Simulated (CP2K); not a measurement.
# C3H2O (2-cyclopropen-1-one): HF/STO-3G

Aim: the vertical ionisation energy of C3H2O (2-cyclopropen-1-one) at HF/STO-3G, from 2 runs. 

The calculation is run with CP2K 2026.2.

6 further runs of the same task are left out: 4 that didn't finish, 2 set aside as unsound or not needed.

**What is known from experiment.**

Millimetre and submillimetre rotational spectroscopy of the gas gives, for the main isotopolog in its ground vibrational state, A₀ = 32040.6859 ± 0.0005 MHz and B₀ = 7825.00076 ± 0.00005 MHz [1]. These constants, like those below, refer to Watson's S reduction, and the uncertainties are one standard deviation [1].

Millimetre spectra of samples with natural isotopic composition give B₀ = 7816.5529 ± 0.0002 MHz with ¹³C at the carbonyl carbon, 7709.4761 ± 0.0001 MHz with ¹³C at one of the CH carbons, and 7344.8771 ± 0.0003 MHz with ¹⁸O [1]. For deuterium-enriched samples, A₀, B₀ and C₀ are 28049.092 ± 0.003, 7510.3156 ± 0.0001 and 5916.1823 ± 0.0001 MHz for the singly deuterated species, and 24535.524 ± 0.001, 7254.9417 ± 0.0001 and 5591.7853 ± 0.0001 MHz for the doubly deuterated one [1].

All these constants are averaged over zero-point vibration. For the main isotopolog, the equilibrium geometry given below implies static A and B values roughly half a per cent above the measured ones, a shift that far exceeds the experimental uncertainties.

A structure fit to the rotational constants of six isotopologs, with vibrational corrections calculated by all-electron MP2, gives semi-empirical equilibrium bond lengths of 120.05 ± 0.12 pm for C=O, 142.87 ± 0.10 pm for C–C, 134.468 ± 0.004 pm for C=C and 107.85 ± 0.02 pm for C–H [1]. The ring angle at the carbonyl carbon is 56.14 ± 0.04°, and the angle between the C–C and C–H bonds at a CH carbon is 153.73 ± 0.03° [1].

This geometry can be compared directly with an optimised structure, but it is not purely experimental, and the standard deviations of the fit may not cover errors in the calculated corrections. The C=O and C–C lengths are the least certain of the four, probably because the carbonyl carbon lies near the centre of mass: ¹³C substitution there lowers B₀ by only 8.448 MHz.

The dipole moment, quoted from earlier work, is 4.39 D and lies along the a axis, which coincides with the CO bond [1].

Sources

[1] "Rotational spectroscopy of isotopic cyclopropenone, $c$-H$_2$C$_3$O, and determination of its equilibrium structure" (2021, arXiv:2102.03570)

The runs below aren't set against these values.

## (1) The molecule

The species is C3H2O (6 atoms), meant as a singlet with charge 0. SMILES: `O=c1cc1`. Geometry: relaxed at PBE0-D4/def2-TZVP.

Bond lengths: O1–C2 1.196 Å, C2–C3 1.424 Å, C2–C4 1.424 Å, C3–C4 1.339 Å, C3–H5 1.083 Å, C4–H6 1.083 Å. Angles: O1–C2–C3 152.0°, O1–C2–C4 152.0°, C3–C2–C4 56.1°, C2–C3–C4 62.0°, C2–C4–C3 62.0°, C2–C3–H5 154.0°, C4–C3–H5 144.1°, C2–C4–H6 154.0°, C3–C4–H6 144.1°.

## (2) A single-point energy at HF/STO-3G

File molecule.xyz:

```xyz
6

O     -0.019410    -1.860760     0.851810
C     -0.008060    -0.772930     0.353820
C      0.589100     0.229390    -0.462270
C     -0.581400     0.509900     0.123850
H      1.361720     0.623210    -1.110520
H     -1.341940     1.271190     0.243330
```

File mol.inp:

```
&GLOBAL
 PROJECT_NAME mol
 RUN_TYPE ENERGY
 PRINT_LEVEL MEDIUM
&END

&FORCE_EVAL
 METHOD QS
 &DFT
  BASIS_SET_FILE_NAME ./sto_3g.basis
  POTENTIAL_FILE_NAME POTENTIAL
  &QS
   METHOD GAPW
   EPS_DEFAULT 1.0E-10
  &END
  &MGRID
   CUTOFF 280
   REL_CUTOFF 50
   NGRIDS 4
  &END
  &POISSON
   PERIODIC NONE
   POISSON_SOLVER MULTIPOLE
  &END
  &SCF
   SCF_GUESS ATOMIC
   EPS_SCF 1.0E-06
   MAX_SCF 40
   &OT
    MINIMIZER DIIS
    PRECONDITIONER FULL_ALL
   &END
   &OUTER_SCF
    EPS_SCF 1.0E-06
    MAX_SCF 10
   &END
  &END
  &XC
   &XC_FUNCTIONAL NONE
   &END
   &HF
    FRACTION 1
    &SCREENING
     EPS_SCHWARZ 1.0E-10
    &END
    &MEMORY
     MAX_MEMORY 1050
    &END
   &END
  &END
  &PRINT
   &MOMENTS
    PERIODIC F
    REFERENCE COM
    MAX_MOMENT 1
   &END
   &MO_CUBES
    NLUMO 3
    NHOMO -1
    WRITE_CUBE F
   &END
   &LOWDIN ON
   &END
   &HIRSHFELD OFF
   &END
   &MO_MOLDEN ON
    NDIGITS 8
    NLUMO 3
   &END
  &END
 &END
 &SUBSYS
  &CELL
   ABC 9.7 10.1 9
   PERIODIC NONE
  &END
  &TOPOLOGY
   COORD_FILE_NAME molecule.xyz
   COORD_FILE_FORMAT XYZ
   &CENTER_COORDINATES
   &END
  &END
  &KIND O
   BASIS_SET STO-3G
   POTENTIAL ALL
   LEBEDEV_GRID 194
   RADIAL_GRID 100
  &END
  &KIND C
   BASIS_SET STO-3G
   POTENTIAL ALL
   LEBEDEV_GRID 194
   RADIAL_GRID 100
  &END
  &KIND H
   BASIS_SET STO-3G
   POTENTIAL ALL
   LEBEDEV_GRID 194
   RADIAL_GRID 100
  &END
 &END
&END
```

Started as:

```
$ OMP_NUM_THREADS=1 cp2k.psmp -i mol.inp -o mol.out
```

The log of the run:

```text
CP2K| version string:                                       CP2K version 2026.2
[...]
 GLOBAL| Method name                                                        CP2K
[...]
 GLOBAL| Run type                                                         ENERGY
[...]
 DFT| Spin restricted Kohn-Sham (RKS) calculation                            RKS
 DFT| Multiplicity                                                             1
[...]
 DFT| Charge                                                                   0
[...]
 QS| Method:                                                                GAPW
[...]
 QS| Density cutoff [a.u.]:                                                140.0
[...]
 QS| Relative density cutoff [a.u.]:                                        25.0
[...]
                             - Atoms:                                          6
[...]
                             - Spherical basis functions:                     22
[...]
 Number of electrons:                                                         28
[...]
     1 OT DIIS     0.15E+00    0.5     0.41088469      -180.0601901673 -1.80E+02
[...]
    29 OT DIIS     0.15E+00    0.2     0.00000096      -187.0578268214 -2.61E-10
  *** SCF run converged in    29 steps ***
[...]
  Overlap energy of the core charge distribution:               0.00001025970088
  Self energy of the core charge distribution:               -163.06930800276095
  Core Hamiltonian energy:                                    -25.31710617301501
  Hartree energy:                                              57.21046748422979
  Exchange-correlation energy:                                  0.00000000000000
  Hartree-Fock Exchange energy:                               -24.57125901313275
[...]
                     Mulliken Population Analysis
 #  Atom  Element  Kind  Atomic population                           Net charge
       1     O        1          8.278625                             -0.278625
       2     C        2          5.767826                              0.232174
       3     C        2          6.081909                             -0.081909
       4     C        2          6.081957                             -0.081957
       5     H        3          0.894827                              0.105173
       6     H        3          0.894855                              0.105145
 # Total charge                             28.000000                 -0.000000
[...]
  Dipole moment [Debye]
    X=  0.2951462E-01 Y=  0.2851406E+01 Z= -0.1306252E+01  Total=      3.1365073
[...]
 HOMO - LUMO gap [eV] :   15.231029
 ENERGY| Total FORCE_EVAL ( QS ) energy [hartree]           -187.057826821427568
[...]
```

Run time: 8.7 s. Hardware: 1 thread of Arm Neoverse V1, shared host; peak memory 0.49 GiB.

## (3) The doublet cation

molecule.xyz is that of step 2.

File mol.inp:

```
&GLOBAL
  PROJECT_NAME mol
  RUN_TYPE ENERGY
  PRINT_LEVEL MEDIUM
&END GLOBAL

&FORCE_EVAL
  METHOD Quickstep
  &DFT
    BASIS_SET_FILE_NAME ./sto_3g.basis
    POTENTIAL_FILE_NAME POTENTIAL
    CHARGE 1
    MULTIPLICITY 2
    LSD T
    &QS
      METHOD GAPW
      EPS_DEFAULT 1.0E-10
    &END QS
    &MGRID
      CUTOFF 280
      REL_CUTOFF 50
      NGRIDS 4
    &END MGRID
    &POISSON
      PERIODIC NONE
      POISSON_SOLVER MULTIPOLE
    &END POISSON
    &SCF
      SCF_GUESS ATOMIC
      EPS_SCF 1.0E-07
      MAX_SCF 150
      ADDED_MOS 3
      &DIAGONALIZATION
        ALGORITHM STANDARD
      &END DIAGONALIZATION
      &MIXING
        METHOD DIRECT_P_MIXING
        ALPHA 0.4
      &END MIXING
    &END SCF
    &XC
      &XC_FUNCTIONAL NONE
      &END XC_FUNCTIONAL
      &HF
        FRACTION 1
        &SCREENING
          EPS_SCHWARZ 1.0E-10
        &END SCREENING
        &MEMORY
          MAX_MEMORY 1050
        &END MEMORY
      &END HF
    &END XC
    &PRINT
      &MOMENTS
        PERIODIC F
        REFERENCE COM
        MAX_MOMENT 1
      &END MOMENTS
      &MO ON
        ENERGIES T
        OCCUPATION_NUMBERS T
        NDIGITS 6
        &EACH
          QS_SCF 0
        &END EACH
        ADD_LAST NUMERIC
      &END MO
      &LOWDIN ON
      &END LOWDIN
      &HIRSHFELD OFF
      &END HIRSHFELD
    &END PRINT
  &END DFT
  &SUBSYS
    &CELL
      ABC 9.7 10.1 9
      PERIODIC NONE
    &END CELL
    &TOPOLOGY
      COORD_FILE_NAME molecule.xyz
      COORD_FILE_FORMAT XYZ
      &CENTER_COORDINATES
      &END CENTER_COORDINATES
    &END TOPOLOGY
    &KIND O
      BASIS_SET STO-3G
      POTENTIAL ALL
      LEBEDEV_GRID 194
      RADIAL_GRID 100
    &END KIND
    &KIND C
      BASIS_SET STO-3G
      POTENTIAL ALL
      LEBEDEV_GRID 194
      RADIAL_GRID 100
    &END KIND
    &KIND H
      BASIS_SET STO-3G
      POTENTIAL ALL
      LEBEDEV_GRID 194
      RADIAL_GRID 100
    &END KIND
  &END SUBSYS
&END FORCE_EVAL
```

Started as:

```
$ OMP_NUM_THREADS=1 cp2k.psmp -i mol.inp > mol.out 2>&1
```

The log of the run:

```text
CP2K| version string:                                       CP2K version 2026.2
[...]
 GLOBAL| Method name                                                        CP2K
[...]
 GLOBAL| Run type                                                         ENERGY
[...]
 DFT| Spin unrestricted (spin-polarized) Kohn-Sham calculation               UKS
 DFT| Multiplicity                                                             2
[...]
 DFT| Charge                                                                   1
[...]
 QS| Method:                                                                GAPW
[...]
 QS| Density cutoff [a.u.]:                                                140.0
[...]
 QS| Relative density cutoff [a.u.]:                                        25.0
[...]
                             - Atoms:                                          6
[...]
                             - Spherical basis functions:                     22
[...]
 Number of electrons:                                                         14
[...]
     1 P_Mix/Diag. 0.40E+00    0.5     0.58088227      -183.0460528156 -1.83E+02
[...]
    32 DIIS/Diag.  0.12E-06    0.4     0.00000005      -186.8512979585 -2.79E-12
  *** SCF run converged in    32 steps ***
[...]
  Overlap energy of the core charge distribution:               0.00001025970088
  Self energy of the core charge distribution:               -163.06930800276095
  Core Hamiltonian energy:                                    -26.78147719389606
  Hartree energy:                                              58.68594423570247
  Exchange-correlation energy:                                  0.00000000000000
  Hartree-Fock Exchange energy:                               -24.07401802219467
[...]
  Ideal and single determinant S**2 :                    0.750000       0.774395
[...]
                     Mulliken Population Analysis
 #  Atom  Element  Kind  Atomic population (alpha,beta) Net charge  Spin moment
       1     O        1         4.462519     3.447062     0.090418     1.015457
       2     C        2         2.716891     3.000501     0.282607    -0.283610
       3     C        2         3.019542     2.898063     0.082395     0.121479
       4     C        2         3.019567     2.898027     0.082406     0.121540
       5     H        3         0.390727     0.378159     0.231114     0.012568
       6     H        3         0.390754     0.378188     0.231059     0.012566
 # Total charge and spin       14.000000    13.000000     1.000000     1.000000
[...]
  Dipole moment [Debye]
    X=  0.2712729E-01 Y=  0.2552227E+01 Z= -0.1168473E+01  Total=      2.8071211
 ENERGY| Total FORCE_EVAL ( QS ) energy [hartree]           -186.851297958495138
[...]
```

It took 13 s on 1 thread of Arm Neoverse V1, shared host; peak memory 0.51 GiB.

## (4) Summary of results

At HF/STO-3G:

| quantity | value |
| --- | --- |
| singlet C3H2O: total energy | -187.05783 Eh |
| singlet C3H2O: dipole moment | 3.14 D |
| singlet C3H2O: HOMO energy | -7.88 eV |
| singlet C3H2O: LUMO energy | 7.35 eV |
| singlet C3H2O: HOMO–LUMO gap | 15.23 eV |
| doublet cation: total energy | -186.85130 Eh |
| doublet cation: HOMO energy (highest over α and β) | -18.25 eV |
| doublet cation: LUMO energy (lowest over α and β) | -3.39 eV |
| doublet cation: ⟨S²⟩ | 0.774 |
| vertical ionisation energy (to the doublet cation) | 5.620 eV |

The vertical ionisation energy comes to 5.62 eV (542 kJ/mol). The negative HOMO energy of the first species, 7.88 eV, lies 2.26 eV above that difference. In a minimal basis such a difference can be off by several eV, whatever the method.
